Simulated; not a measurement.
Tetradymite Bi₂Se₃ was calculated with r²SCAN (plane waves, PAW).

Run with plane-wave cutoff 560 eV, 10×10×10 k mesh, Fermi–Dirac smearing 0.01 eV, scalar-relativistic PAW data made under PBE.

The cell is scaled about its equilibrium volume:

Shape and atoms are relaxed at each volume.

```json
[
 {"V (Å³/atom)": "29.026", "P (GPa)": "1.03", "direct gap at Γ (eV)": "0.637", "c (Å)": "29.294", "a (Å)": "4.143"},
 {"V (Å³/atom)": "29.631", "P (GPa)": "0.44", "direct gap at Γ (eV)": "0.730", "c (Å)": "29.740", "a (Å)": "4.154"},
 {"V (Å³/atom)": "30.236", "P (GPa)": "0.01", "direct gap at Γ (eV)": "0.825", "c (Å)": "30.201", "a (Å)": "4.164"},
 {"V (Å³/atom)": "30.841", "P (GPa)": "-0.28", "direct gap at Γ (eV)": "0.923", "c (Å)": "30.712", "a (Å)": "4.170"},
 {"V (Å³/atom)": "31.445", "P (GPa)": "-0.43", "direct gap at Γ (eV)": "1.021", "c (Å)": "31.264", "a (Å)": "4.174"}
]
```

A straight line through the gaps at Γ against ln V gives a volume deformation potential dE_g(Γ)/d ln V of 4.8 eV: without spin–orbit coupling, the gap at Γ narrows under compression.

Measured, for comparison: band gap 0.3 eV (temperature not stated, not corrected to a static lattice; as tabulated in Park and Ryu (2016), arXiv:1610.06451).

Note: for a layered or molecular solid the relaxed cell lies over 5 % above the published volume, where the minimum can be shallow; the cell comes from a level without a dispersion term, which matters for the spacing of layers, chains or molecules.

Spin–orbit coupling is not included; with these elements it can move the gap by several tenths of an eV or more. In real Bi₂Se₃, a topological insulator, it inverts the band edges at Γ, so neither the size nor the sign of this deformation potential need carry over to the measured gap.

The program is an electronic-structure code.
